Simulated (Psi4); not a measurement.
**C2H4S (thiirane): BLYP/aug-cc-pVDZ**

Aim: the vertical ionisation energy of C2H4S (thiirane) at BLYP/aug-cc-pVDZ, from 2 runs. 

The results are computed with Psi4 1.11.

4 further runs of the same task are left out: 2 that didn't finish, 2 set aside as unsound or not needed.

**Measured values to compare with.**

NIST CCCBDB quotes, for the gas: dipole moment 1.85 D.

The results are compared with them further down.

## (1) The system as given

C2H4S: 7 atoms, total charge 0, spin state singlet. SMILES: `C1CS1`. The coordinates come from a PBE0-D4/def2-TZVP relaxation.

Bond lengths: C1–C2 1.478 Å, C1–S3 1.802 Å, C2–S3 1.802 Å, C1–H4 1.084 Å, C1–H5 1.084 Å, C2–H6 1.084 Å, C2–H7 1.084 Å. Some angles: C1–C2–S3 65.8°, C2–C1–S3 65.8°, C1–S3–C2 48.4°, C1–C2–H6 118.1°, C1–C2–H7 118.1°, S3–C2–H6 115.4°, S3–C2–H7 115.4°, C2–C1–H4 118.1°, C2–C1–H5 118.1°, S3–C1–H4 115.4°.

## (2) Energy and forces at BLYP/aug-cc-pVDZ

The input, job.py:

```python
import psi4

psi4.set_memory(1600000000)
psi4.set_num_threads(1)
psi4.set_output_file('output.dat', False)

geom = psi4.geometry("""
0 1
C     -0.515770     0.123480    -0.520180
C      0.600760    -0.036080     0.435470
S     -0.898110    -0.923600     0.895080
H     -0.448740    -0.388430    -1.473330
H     -1.032050     1.076250    -0.547280
H      0.855300     0.806520     1.068140
H      1.438610    -0.658150     0.142080
symmetry c1
no_reorient
no_com
""")

psi4.set_options({
    'basis': 'aug-cc-pVDZ',
    'puream': True,
    'e_convergence': 1e-09,
    'd_convergence': 1e-08,
    'scf_type': 'pk',
    'dft_radial_points': 99,
    'dft_spherical_points': 590,
})

energy_value, wavefunction = psi4.gradient('blyp', return_wfn=True)
print('gradient / Eh bohr^-1')
print(energy_value.np.round(6))
print(f'energy = {wavefunction.energy():.10f} Eh')
```

The run is started by

```bash
$ python job.py
```

output.dat:

```text
[...]
  Running in c1 symmetry.
[...]
  Nuclear repulsion =  101.815066985219474
[...]
  Multiplicity = 1
[...]
  Nalpha       = 16
  Nbeta        = 16
[...]
    Number of basis functions: 109
[...]
   @RKS iter   1:  -476.12444619372593    3.49555e-01   9.74169e-03 DIIS/ADIIS
[...]
   @RKS iter  11:  -476.74345605514526   -8.52651e-13   4.70082e-09 DIIS
[...]
    Orbital Energies [Eh]
    ---------------------
    Doubly Occupied:
       1A    -88.129099     2A     -9.962903     3A     -9.962736
       4A     -7.671835     5A     -5.703831     6A     -5.700182
       7A     -5.691083     8A     -0.793770     9A     -0.557971
      10A     -0.555334    11A     -0.442568    12A     -0.406582
      13A     -0.340831    14A     -0.288404    15A     -0.283443
      16A     -0.191291
[...]
  @RKS Final Energy:  -476.74345605514526
   => Energetics <=
    Nuclear Repulsion Energy =            101.8150669852194738
    One-Electron Energy =                -856.6268987470974707
    Two-Electron Energy =                 316.0481819139851041
    DFT Exchange-Correlation Energy =     -37.9798062072523592
    Empirical Dispersion Energy =           0.0000000000000000
    VV10 Nonlocal Energy =                  0.0000000000000000
    Total Energy =                       -476.7434560551452591
[...]
 Multipole Moments:
 ------------------------------------------------------------------------------------
     Multipole            Electronic (a.u.)      Nuclear  (a.u.)        Total (a.u.)
 ------------------------------------------------------------------------------------
 L = 1.  Multiply by 2.5417464519 to convert [e a0] to [Debye]
 Dipole X            :         25.0709917          -24.6546898            0.4163018
 Dipole Y            :         25.7825885          -25.3544743            0.4281142
 Dipole Z            :        -24.9863052           24.5714096           -0.4148956
 Magnitude           :                                                    0.7271364
[...]
  -Total Gradient:
     Atom            X                  Y                   Z
    ------   -----------------  -----------------  -----------------
       1        0.000435286541    -0.008597423037     0.013866931715
       2       -0.015002019226    -0.006385990768     0.000653058981
       3        0.020895037218     0.021488760226    -0.020825709668
       4       -0.000224727184     0.003714868759     0.008447117492
       5        0.004448040966    -0.008019136779     0.001026003373
       6       -0.002937100092    -0.006967285649    -0.005296052021
       7       -0.007610674421     0.004770160802     0.002124818283
[...]
```

On the terminal:

```text
gradient / Eh bohr^-1
[[ 0.000435 -0.008597  0.013867]
 [-0.015002 -0.006386  0.000653]
 [ 0.020895  0.021489 -0.020826]
 [-0.000225  0.003715  0.008447]
 [ 0.004448 -0.008019  0.001026]
 [-0.002937 -0.006967 -0.005296]
 [-0.007611  0.00477   0.002125]]
energy = -476.7434560551 Eh
```

Wall time 1.9 min (1 thread of AMD EPYC, shared host); peak memory 0.65 GiB.

## (3) The doublet cation: the energy at UBLYP/aug-cc-pVDZ

The input, job.inp:

```
memory 1.6 GB

molecule {
  1 2
  C     -0.515770     0.123480    -0.520180
  C      0.600760    -0.036080     0.435470
  S     -0.898110    -0.923600     0.895080
  H     -0.448740    -0.388430    -1.473330
  H     -1.032050     1.076250    -0.547280
  H      0.855300     0.806520     1.068140
  H      1.438610    -0.658150     0.142080
  symmetry c1
  no_reorient
  no_com
}

set {
  reference            uks
  puream               true
  e_convergence        1e-09
  d_convergence        1e-08
  scf_type             pk
  dft_radial_points    99
  dft_spherical_points 590
  maxiter              100
}

energy_value, wavefunction = energy('blyp/aug-cc-pVDZ', return_wfn=True)
oeprop(wavefunction, 'DIPOLE', 'MULLIKEN_CHARGES', 'LOWDIN_CHARGES')
print_variables()
```

The run is started by

```bash
$ psi4 job.inp job.out -n 1
```

job.out (excerpt; [...] marks lines left out):

```text
[...]
  Running in c1 symmetry.
[...]
  Nuclear repulsion =  101.815066985219474
[...]
  Multiplicity = 2
[...]
  Nalpha       = 16
  Nbeta        = 15
[...]
    Number of basis functions: 109
[...]
   @UKS iter   1:  -475.80043815675197    6.73563e-01   9.74383e-03 ADIIS/DIIS
[...]
   @UKS iter  13:  -476.41900441997728   -1.93268e-12   1.06809e-09 DIIS
[...]
   @S^2 Observed:                7.529887379E-01
[...]
  @UKS Final Energy:  -476.41900441997728
   => Energetics <=
    Nuclear Repulsion Energy =            101.8150669852194738
    One-Electron Energy =                -847.5846562930156551
    Two-Electron Energy =                 307.0356931798876303
    DFT Exchange-Correlation Energy =     -37.6851082920686977
    Empirical Dispersion Energy =           0.0000000000000000
    VV10 Nonlocal Energy =                  0.0000000000000000
    Total Energy =                       -476.4190044199772842
[...]
 Multipole Moments:
 ------------------------------------------------------------------------------------
     Multipole            Electronic (a.u.)      Nuclear  (a.u.)        Total (a.u.)
 ------------------------------------------------------------------------------------
 L = 1.  Multiply by 2.5417464519 to convert [e a0] to [Debye]
 Dipole X            :         24.1061176          -24.6546898           -0.5485723
 Dipole Y            :         24.7903317          -25.3544743           -0.5641426
 Dipole Z            :        -24.0246931           24.5714096            0.5467165
 Magnitude           :                                                    0.9581688
[...]
  Mulliken Charges: (a.u.)
   Center  Symbol    Alpha    Beta     Spin     Total
       1     C     2.36812  2.43086 -0.06274  1.20103
       2     C     2.36811  2.43085 -0.06274  1.20104
       3     S     8.20586  7.18360  1.02226  0.61054
       4     H     0.76448  0.73867  0.02581 -0.50315
       5     H     0.76447  0.73867  0.02581 -0.50314
       6     H     0.76448  0.73868  0.02580 -0.50316
       7     H     0.76448  0.73867  0.02581 -0.50315
   Total alpha = 16.00000, Total beta = 15.00000, Total charge =  1.00000
  Lowdin Charges: (a.u.)
[...]
```

Run time: 2.3 min. Hardware: 1 thread of AMD EPYC, shared host; peak memory 0.65 GiB.

## (4) Outcome

At BLYP/aug-cc-pVDZ:

```
                                          quantity          value
                       singlet C2H4S: total energy  -476.74346 Eh
                      singlet C2H4S: dipole moment         1.85 D
                        singlet C2H4S: HOMO energy       -5.21 eV
                        singlet C2H4S: LUMO energy       -0.76 eV
                      singlet C2H4S: HOMO–LUMO gap        4.45 eV
           singlet C2H4S: largest force on an atom     1.877 eV/Å
                      doublet cation: total energy  -476.41900 Eh
doublet cation: HOMO energy (highest over α and β)      -14.04 eV
 doublet cation: LUMO energy (lowest over α and β)      -12.45 eV
                              doublet cation: ⟨S²⟩          0.753
vertical ionisation energy (to the doublet cation)       8.829 eV
```

**Reading.** Removing an electron at fixed nuclei costs 8.83 eV (204 kcal/mol). The largest force (singlet C2H4S) is 1.88 eV/Å: the shape isn't a stationary point for this species at this level. The negative HOMO energy of the first species, 5.21 eV, lies 3.62 eV below that difference. At BLYP/aug-cc-pVDZ: The measured dipole moment is 1.85 D (NIST CCCBDB); the computed value is within 0.01 D.
